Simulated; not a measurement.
**BH₄O (doublet): one geometry, many settings at distance B1–H4 along a hydrogen transfer = 1.194 Å**

Aim: run BH₄O (doublet) at one geometry under a spread of methods and options, and see what each costs and gives.

Method: the settings change from run to run; program: unnamed code, Gaussian basis.

5 further runs of the same task are left out: 1 for a mislabelled method, 2 that didn't finish, 2 set aside as unsound or not needed.

## (1) The geometry

The geometry derives from fragments relaxed apart (PBE0/def2-TZVP) and kept rigid, so it is no stationary point. A hydrogen atom is moved between rigid fragments.

6 atoms, charge 0, spin multiplicity 2.

Atoms are counted from 1 here; the program's logs count them from 0.

Bond lengths: B1–H2 1.193 Å, B1–H3 1.193 Å, B1–H4 1.193 Å, O5–H6 0.973 Å. Angles: H2–B1–H3 120.0°, H2–B1–H4 120.0°, H3–B1–H4 120.0°.

Coordinates:

```xyz
6
charge 0, multiplicity 2
B    -1.4006    0.0307    0.0000
H    -1.9973    1.0643    0.0000
H    -1.9973   -1.0029    0.0000
H    -0.2071    0.0307    0.0000
O     1.1244    0.0307    0.0000
H     1.3763   -0.9092    0.0000
```

## (2) CCSD on UHF/cc-pVDZ

Contents of in.yaml:

```yaml
crystal:
  periodic: [false, false, false]
  atoms:
    - {symbol: B, position_ang: [-1.400596, 0.030718, 0.000000]}
    - {symbol: H, position_ang: [-1.997329, 1.064290, 0.000000]}
    - {symbol: H, position_ang: [-1.997329, -1.002853, 0.000000]}
    - {symbol: H, position_ang: [-0.207130, 0.030718, 0.000000]}
    - {symbol: O, position_ang: [1.124404, 0.030718, 0.000000]}
    - {symbol: H, position_ang: [1.376263, -0.909232, 0.000000]}
basis:
  gaussian: {orbitals: cc-pVDZ}
magnetization: {spin_polarized: true, initial_magnetization: 1}
correlation: {method: ccsd, electrons: outside_noble_gas}
```

Run with:

```console
$ dft run in.yaml --threads 1 --pin off --events-out ev --progress --plain --max-ram 2393MiB
```

The log of the run, cut to the lines that bear on the results:

```text
Functional definition: HF
  name "HF"
  cite "Fock, Z. Phys. 61, 126 (1930) doi:10.1007/BF01340294"
  parent pbe
[...]
432 factors; integrals over basis functions are off by at most 1.4e-3 eV
[...]
mean field -2768.61180745 eV, -101.7446072913 hartree, gradient 4.6e-6 eV, S^2 0.767887; 7 other end points of the search recorded, 0 dependent functions left out
determinant -2768.61180745 eV, -101.7446072913 hartree, with singles and doubles -2776.80075341 eV, -102.0455455048 hartree
determinant -2767.39553827 eV, -101.6999102235 hartree, with singles and doubles -2775.28288619 eV, -101.9897649133 hartree
2 core orbitals not correlated: weight in the atoms' cores, before any rotation towards them, 1.000 or more for the frozen orbitals, at most 0.000 for the correlated occupied ones
reference -2768.61180745 eV, -101.7446072913 hartree; 7, 6 occupied and 39, 40 virtual orbitals, 432 factors
second order -7.15415402 eV of doubles, -0.00000000 eV of singles
cycle   1  -8.18923466 eV  change   -2.9e-4 eV  update   1.8e-3
[...]
cycle   9  -8.19088373 eV  change   -1.8e-6 eV  update   3.5e-6
Total energy: -2776.80269118 eV, -102.0456167166 hartree
```

Wall time 2.1 s (1 thread of Intel Xeon Platinum 8488C, shared host).

From the report: ⟨S²⟩ of the determinant 0.768 (pure doublet: 0.75); correlation -8.1909 eV; T1 0.022; largest double amplitude 0.05.

## (3) CASCI(9,7)/6-31G

in.yaml, as its differences from that of step 2:

```diff
@@ -10,4 +10,4 @@
 basis:
-  gaussian: {orbitals: cc-pVDZ}
-magnetization: {spin_polarized: true, initial_magnetization: 1}
-correlation: {method: ccsd, electrons: outside_noble_gas}
+  gaussian: {orbitals: 6-31G}
+magnetization: {spin_polarized: false, initial_magnetization: 1}
+correlation: {active_space: {window: {electrons: 9, orbitals: 7}, fixed_orbitals: true}}
```

Launched as before.

The log of the run:

```text
Functional definition: HF
  name "HF"
  cite "Fock, Z. Phys. 61, 126 (1930) doi:10.1007/BF01340294"
  parent pbe
  exchange = exact_x
  correlation = 0
329 factors; integrals over basis functions are off by at most 3.0e-4 eV
mean field evaluation 1: about -2763.3198 eV, gradient 3.1e1 eV
mean field evaluation 2: about -2763.3175 eV, gradient 3.1e1 eV
mean field evaluation 4: about -2766.8770 eV, gradient 4.0e0 eV
mean field evaluation 8: about -2767.2337 eV, gradient 2.8e-1 eV
mean field evaluation 16: about -2767.1368 eV, gradient 1.4e0 eV
mean field evaluation 32: about -2767.2267 eV, gradient 3.4e-1 eV
mean field -2767.23476701 eV, -101.6940019887 hartree, gradient 2.5e-6 eV, S^2 0.750000; 4 other end points of the search recorded, 0 dependent functions left out
reference -2767.23476701 eV, -101.6940019887 hartree; 9, 8 occupied and 17, 18 virtual orbitals, 329 factors
state -2767.36721345 eV, -101.6988693055 hartree
Total energy: -2767.36721345 eV, -101.6988693055 hartree
```

It took 0.18 s on 1 thread of Intel Xeon Platinum 8488C, shared host.

From the report: 365 determinants; active occupations 2.00, 2.00, 2.00, 1.99, 1.00, 0.01, 0.00.

## (4) CASSCF(1,10)/6-31G

in.yaml, as its differences from that of step 3:

```diff
@@ -12,2 +12,2 @@
 magnetization: {spin_polarized: false, initial_magnetization: 1}
-correlation: {active_space: {window: {electrons: 9, orbitals: 7}, fixed_orbitals: true}}
+correlation: {active_space: {window: {electrons: 1, orbitals: 10}}}
```

The command is unchanged.

The log of the run:

```text
Functional definition: HF
  name "HF"
  cite "Fock, Z. Phys. 61, 126 (1930) doi:10.1007/BF01340294"
  parent pbe
  exchange = exact_x
  correlation = 0
329 factors; integrals over basis functions are off by at most 3.0e-4 eV
mean field evaluation 1: about -2763.3198 eV, gradient 3.1e1 eV
mean field evaluation 2: about -2763.3175 eV, gradient 3.1e1 eV
mean field evaluation 4: about -2766.8770 eV, gradient 4.0e0 eV
mean field evaluation 8: about -2767.2337 eV, gradient 2.8e-1 eV
mean field evaluation 16: about -2767.1368 eV, gradient 1.4e0 eV
mean field evaluation 32: about -2767.2267 eV, gradient 3.4e-1 eV
mean field -2767.23476701 eV, -101.6940019887 hartree, gradient 2.5e-6 eV, S^2 0.750000; 4 other end points of the search recorded, 0 dependent functions left out
reference -2767.23476701 eV, -101.6940019887 hartree; 9, 8 occupied and 17, 18 virtual orbitals, 329 factors
state -2767.23476701 eV, -101.6940019887 hartree
Total energy: -2767.23476701 eV, -101.6940019887 hartree
```

Wall time 0.45 s (1 thread of Intel Xeon Platinum 8488C, shared host).

From the report: 10 determinants; active occupations 1.00, 0.00, 0.00, 0.00, 0.00, 0.00, 0.00, 0.00, 0.00, 0.00. 

## (5) CCSD(T) on ROHF/cc-pVDZ

in.yaml, as its differences from that of step 4:

```diff
@@ -10,4 +10,6 @@
 basis:
-  gaussian: {orbitals: 6-31G}
+  gaussian: {orbitals: cc-pVDZ}
 magnetization: {spin_polarized: false, initial_magnetization: 1}
-correlation: {active_space: {window: {electrons: 1, orbitals: 10}}}
+correlation: {method: ccsd_t, electrons: all, diis_vectors: 12}
+accuracy: high
+scf: {lower_state_search: light}
```

The command is unchanged.

The log of the run, cut to the lines that bear on the results:

```text
Functional definition: HF
  name "HF"
  cite "Fock, Z. Phys. 61, 126 (1930) doi:10.1007/BF01340294"
  parent pbe
[...]
1018 factors; integrals over basis functions are off by at most 3.5e-9 eV
[...]
mean field -2768.39934410 eV, -101.7367994071 hartree, gradient 2.1e-8 eV, S^2 0.750000; 4 other end points of the search recorded, 0 dependent functions left out
[...]
determinant -2768.39934410 eV, -101.7367994071 hartree, with singles and doubles -2776.89591683 eV, -102.0490426958 hartree
determinant -2767.28708606 eV, -101.6959246783 hartree, with singles and doubles -2775.38189495 eV, -101.9934034181 hartree
reference -2768.39934410 eV, -101.7367994071 hartree; 9, 8 occupied and 39, 40 virtual orbitals, 1018 factors
second order -7.35503663 eV of doubles, -0.12632210 eV of singles
cycle   1  -8.49674978 eV  change   -1.8e-4 eV  update   1.9e-3
[...]
cycle  20  -8.49861859 eV  change   1.1e-10 eV  update   2.0e-9
perturbative correction -0.15466384 eV, -0.0056837913 hartree
Total energy: -2777.05262653 eV, -102.0548016709 hartree
```

Run time: 6 s. Hardware: 1 thread of Intel Xeon Platinum 8488C, shared host; peak memory 0.26 GiB.

From the report: correlation -8.6533 eV; T1 0.026; largest double amplitude 0.05.

## (6) All runs side by side

Where basis and cores are those of an earlier UCCSDT(Q)/cc-pVDZ run (-2776.9884 eV), and the state is the same kind, the miss against it is given.

```
                  level         correlated  functions  energy (eV)  from UCCSDT(Q) (meV)    time
    CCSD on UHF/cc-pVDZ  outside noble gas         48   -2776.8027                 185.7   2.1 s
       CASCI(9,7)/6-31G                            26   -2767.3672                        0.18 s
     CASSCF(1,10)/6-31G                            26   -2767.2348                        0.45 s
CCSD(T) on ROHF/cc-pVDZ                all         48   -2777.0526                           6 s
```

## (7) What came out

| quantity | value |
| --- | --- |
| runs | 4 |
| quickest | CASCI(9,7)/6-31G, 0.18 s |
| slowest | CCSD(T) on ROHF/cc-pVDZ, 6 s |

Total energies in different bases, with other cores or another treatment of relativity can't be set against each other. CCSD(T) on ROHF/cc-pVDZ took 34 times as long as CASCI(9,7)/6-31G; the jobs differ in more than the method.
